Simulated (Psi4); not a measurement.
**SO (sulfur oxide): UBOP-D3(BJ)/heavy-aug-cc-pVDZ (density fitting)**

What is the vertical ionisation energy of SO (sulfur oxide) at UBOP-D3(BJ)/heavy-aug-cc-pVDZ (density fitting)? 

The calculation is run with Psi4 1.11.

8 further runs of the same task are left out: 4 that didn't finish, 4 set aside as unsound or not needed.

**What is known from experiment.**

Sulphur monoxide is a diatomic radical with a X ³Σ⁻ ground state. The ground-state values below come from millimetre-wave to terahertz rotational spectroscopy of the gas at room temperature, the radical being made in a DC discharge [1]. Their uncertainties are one standard deviation.

The rotational constant B of the ground vibrational level is 21523.55568 ± 0.00026 MHz for ³²S¹⁶O, 21102.73094 ± 0.00043 MHz for ³⁴S¹⁶O, 20677.80826 ± 0.00076 MHz for ³²S¹⁷O and 19929.27860 ± 0.00042 MHz for ³²S¹⁸O [1]. Zero-point vibration places B for the main species roughly 0.4% below the equilibrium constant, a difference far larger than the experimental error.

The electron spin-spin constant λ, equal to half the zero-field splitting parameter D, is 158254.386 ± 0.008 MHz (about 5.3 cm⁻¹) in ³²S¹⁶O and 158236.11 ± 0.04 MHz in ³²S¹⁸O [1]. For ¹⁷O in ³²S¹⁷O, the hyperfine structure gives a Fermi contact constant b_F of −39.784 ± 0.017 MHz, a dipolar constant c of 95.359 ± 0.030 MHz and a quadrupole coupling eQq of −3.737 ± 0.078 MHz [1].

Excited states of ³²S¹⁶O were measured by Fourier-transform ultraviolet absorption in a microwave discharge seeded with SO₂ [2]. The term energies of single vibrational levels, counted from the minimum of the ground-state potential, are 39491.262 ± 0.027 cm⁻¹ for A ³Π (v=2), 44954.26 ± 0.16 cm⁻¹ for B ³Σ⁻ (v=5) and 45420.583 ± 0.079 cm⁻¹ for C ³Π (v=1) [2]. They are therefore neither equilibrium term energies nor transition energies from the lowest level. The rotational constants of the same levels are 0.56824 ± 0.00010, 0.4738 ± 0.0005 and 0.56302 ± 0.00024 cm⁻¹ respectively [2].

The spin-orbit constant is 155.416 ± 0.016 cm⁻¹ in A (v=2) and −181.858 ± 0.092 cm⁻¹ in C (v=1), while λ is 3.051 ± 0.012 cm⁻¹ in B (v=8) [2]. The constants given for the B and C levels are deperturbed: the effect of interactions between levels has been removed through a model [2].

Morse potentials give equilibrium bond lengths of 1.77526 ± 0.00005 Å for the B state, valid up to v=14, and 1.65708 ± 0.00006 Å for the C state, valid up to v=4 [2]. Both lengths depend on the assumed form of the curve.

A further absorption band has been tentatively assigned to a ¹Π upper state. Under that assumption the state has an equilibrium term energy of 55397 ± 5 cm⁻¹, a harmonic wavenumber of 1321 ± 5 cm⁻¹ and an equilibrium rotational constant of 0.766 ± 0.010 cm⁻¹ [2]. These three constants stand or fall with the assignment.

Sources

[1] "Rare isotopic species of sulphur monoxide: the rotational spectrum in the THz region" (2015, arXiv:1509.06566)
[2] "Ultraviolet photoabsorption in the $B\,{}^3{\Sigma}^- - X\,{}^3{\Sigma}^-$ and $C\,{}^3{\Pi} - X\,{}^3{\Sigma}^-$ band systems of SO sulphur isotopologues" (2023, arXiv:2301.05230)

The runs below aren't set against these values.

## Step 1: Starting point

SO has 2 atoms, charge 0, and is taken as a triplet. SMILES: `O=S`. The bond length is the measured one.

Bond lengths: O1–S2 1.481 Å.

## Step 2: A single-point energy at UBOP-D3(BJ)/heavy-aug-cc-pVDZ (density fitting)

os.inp

```
memory 1.6 GB

molecule system {
  0 3
  O
  S 1 R2

  R2 = 1.481087
  units angstrom
}

set reference uks

e, wfn = energy("bop-d3(bj)/heavy-aug-cc-pVDZ", return_wfn=True)
print_variables()
```

The run is started by

```sh
psi4 -n 1 os.inp os.out
```

os.out:

```text
[...]
  Running in c2v symmetry.
[...]
  Nuclear repulsion =   45.733088580049674
[...]
  Multiplicity = 3
[...]
  Nalpha       = 13
  Nbeta        = 11
[...]
    Number of basis functions: 50
[...]
   @DF-UKS iter   1:  -473.12920292960132    3.99930e-02   2.49294e-02 ADIIS/DIIS
[...]
   @DF-UKS iter  10:  -473.34286819004842   -1.88049e-09   4.54146e-08 DIIS
[...]
   @S^2 Observed:                2.003902874E+00
[...]
    Orbital Energies [Eh]
    ---------------------
    Alpha Occupied:
       1A1   -88.218179     2A1   -18.864918     3A1    -7.765344
       4A1    -5.794162     1B1    -5.791679     1B2    -5.791679
       5A1    -1.005387     6A1    -0.612644     7A1    -0.406242
       2B1    -0.399501     2B2    -0.399501     3B1    -0.214293
       3B2    -0.214293
    Alpha Virtual:
       8A1    -0.027886     9A1     0.019221     4B1     0.048453
       4B2     0.048453    10A1     0.084558    11A1     0.142517
       5B1     0.157024     5B2     0.157024     1A2     0.181262
      12A1     0.181262    13A1     0.276589     6B1     0.290233
[...]
  @DF-UKS Final Energy:  -473.34286819004842
   => Energetics <=
    Nuclear Repulsion Energy =             45.7330885800496745
    One-Electron Energy =                -743.4657242013267933
    Two-Electron Energy =                 258.5791121944794213
    DFT Exchange-Correlation Energy =     -34.1869047516903706
    Empirical Dispersion Energy =          -0.0024400115603447
    VV10 Nonlocal Energy =                  0.0000000000000000
    Total Energy =                       -473.3428681900484207
[...]
 Multipole Moments:
 ------------------------------------------------------------------------------------
     Multipole            Electronic (a.u.)      Nuclear  (a.u.)        Total (a.u.)
 ------------------------------------------------------------------------------------
 L = 1.  Multiply by 2.5417464519 to convert [e a0] to [Debye]
 Dipole X            :          0.0000000            0.0000000            0.0000000
 Dipole Y            :          0.0000000            0.0000000            0.0000000
 Dipole Z            :          0.5112476            0.0082894            0.5195370
 Magnitude           :                                                    0.5195370
[...]
```

Run time: 3.3 s. Hardware: 1 thread of Intel Xeon 6975P-C (Granite Rapids), shared host; peak memory 0.31 GiB.

## Step 3: The doublet cation

run.py

```python
import psi4

psi4.set_memory(1600000000)
psi4.set_num_threads(1)
psi4.core.set_output_file('run.log', False)

geom = psi4.geometry("""
1 2
O      0.00000000     0.00000000     0.00000000
S      0.00000000     0.00000000     2.79884880
units au
""")

psi4.set_options({
    'reference': 'uks',
})

result, w = psi4.energy("bop-d3bj2b/heavy-aug-cc-pVDZ", molecule=geom, return_wfn=True)
print('E =', round(result, 9))
```

The run is started by

```sh
python run.py
```

run.log:

```text
[...]
  Running in c2v symmetry.
[...]
  Nuclear repulsion =   45.733088546976887
[...]
  Multiplicity = 2
[...]
  Nalpha       = 12
  Nbeta        = 11
[...]
    Number of basis functions: 50
[...]
   @DF-UKS iter   1:  -472.75868594002304    4.10510e-01   2.37411e-02 DIIS/ADIIS
[...]
   @DF-UKS iter  10:  -472.96908536617099   -2.52787e-08   8.15980e-07 DIIS
[...]
   @S^2 Observed:                7.516465340E-01
[...]
    Orbital Energies [Eh]
    ---------------------
    Alpha Occupied:
       1A1   -88.615841     2A1   -19.241223     3A1    -8.154597
       1B1    -6.186236     4A1    -6.181974     1B2    -6.178507
       5A1    -1.350425     6A1    -0.950355     7A1    -0.738163
       2B1    -0.730031     2B2    -0.729084     3B2    -0.540878
    Alpha Virtual:
       3B1    -0.537206     8A1    -0.324193     9A1    -0.177931
       4B2    -0.123420     4B1    -0.122650    10A1    -0.100704
       1A2    -0.094567    11A1    -0.092373     5B1    -0.046924
       5B2    -0.046166    12A1    -0.043398     6B1     0.032221
       6B2     0.032229    13A1     0.073034    14A1     0.183132
[...]
  @DF-UKS Final Energy:  -472.96908536617099
   => Energetics <=
    Nuclear Repulsion Energy =             45.7330885469768873
    One-Electron Energy =                -734.7346391612672960
    Two-Electron Energy =                 249.8486371613906272
    DFT Exchange-Correlation Energy =     -33.8137319017109022
    Empirical Dispersion Energy =          -0.0024400115603051
    VV10 Nonlocal Energy =                  0.0000000000000000
    Total Energy =                       -472.9690853661709866
[...]
 Multipole Moments:
 ------------------------------------------------------------------------------------
     Multipole            Electronic (a.u.)      Nuclear  (a.u.)        Total (a.u.)
 ------------------------------------------------------------------------------------
 L = 1.  Multiply by 2.5417464519 to convert [e a0] to [Debye]
 Dipole X            :          0.0000000            0.0000000            0.0000000
 Dipole Y            :          0.0000000            0.0000000            0.0000000
 Dipole Z            :          0.8209171            0.0082894            0.8292065
 Magnitude           :                                                    0.8292065
[...]
```

On the terminal:

```text
E = -472.969085366
```

Run time: 3.3 s. Hardware: 1 thread of Intel Xeon 6975P-C (Granite Rapids), shared host; peak memory 0.3 GiB.

## Step 4: Results

Level: UBOP-D3(BJ)/heavy-aug-cc-pVDZ (density fitting).

| quantity | value |
| --- | --- |
| triplet SO: total energy | -473.34287 Eh |
| triplet SO: dipole moment | 1.32 D |
| triplet SO: HOMO energy (highest over α and β) | -5.83 eV |
| triplet SO: LUMO energy (lowest over α and β) | -4.33 eV |
| triplet SO: dispersion energy | -6.41 kJ/mol |
| triplet SO: ⟨S²⟩ | 2.004 |
| doublet cation: total energy | -472.96909 Eh |
| doublet cation: HOMO energy (highest over α and β) | -14.72 eV |
| doublet cation: LUMO energy (lowest over α and β) | -14.62 eV |
| doublet cation: dispersion energy | -6.41 kJ/mol |
| doublet cation: ⟨S²⟩ | 0.752 |
| vertical ionisation energy (to the doublet cation) | 10.171 eV |

The vertical ionisation energy comes to 10.17 eV (981 kJ/mol).
